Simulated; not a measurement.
**fcc Au, work function of the (100) face**

Reference value: 5.22 ± 0.04 eV (measured, temperature not stated; as tabulated in Patra et al. (2017), arXiv:1702.08515).

Q: What do LDA, PBE, PBEsol, r²SCAN, HSE06 give, and how far is each from the reference?

A: 
```json
[
 {"level (code)": "LDA", "value (eV)": "5.47", "difference (eV)": "+0.25"},
 {"level (code)": "PBE", "value (eV)": "5.08", "difference (eV)": "-0.14"},
 {"level (code)": "PBEsol", "value (eV)": "5.20", "difference (eV)": "-0.020"},
 {"level (code)": "r²SCAN", "value (eV)": "5.09", "difference (eV)": "-0.13"},
 {"level (code)": "HSE06", "value (eV)": "4.90", "difference (eV)": "-0.32"}
]
```

Once the reference is moved by up to 0.10 eV (a margin picked here for doubts on the reference and the settings, and for temperature and zero-point motion) and values within 0.033 eV count as equal, the nearest can be PBEsol (-0.020 eV), r²SCAN (-0.13 eV), PBE (-0.14 eV) or LDA (+0.25 eV).

Density-functional levels without +SOC have no spin–orbit coupling. Computed faces are unreconstructed. HSE06: exact exchange on metals is sensitive to the k mesh and can open a false gap. HSE06: the run warned that the count of filled bands differs between k points. Values are at the level's own relaxed cell; HSE06 at the r²SCAN cell. The program's density-functional and Hartree–Fock values are scalar-relativistic unless marked +SOC, with PAW data made under PBE.

Differences are worked out from the printed values.

The program is an electronic-structure code.
